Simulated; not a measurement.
Task: MgS (rock salt, space group No. 225) is relaxed with plane-wave PAW PBEsol. What lattice parameters of the conventional cell result?

Result: a = 5.182 Å.

Task: Is it a metal or does it have a gap at this level?

Result: A gap of 2.73 eV, indirect.

Measured, for comparison: a (Å) 5.188 [static lattice; 0 K; as given in Tamar Goldzak, Xiao Wang, Hong-Zhou Ye et al., The Journal of Chemical Physics (2022), arXiv:2208.04865] against 5.182. The calculation is for a static lattice.

Space group Fm-3m (rock salt). The PBEsol relaxation kept the symmetry of its start.

Potentials: the later of the program's two PAW sets.
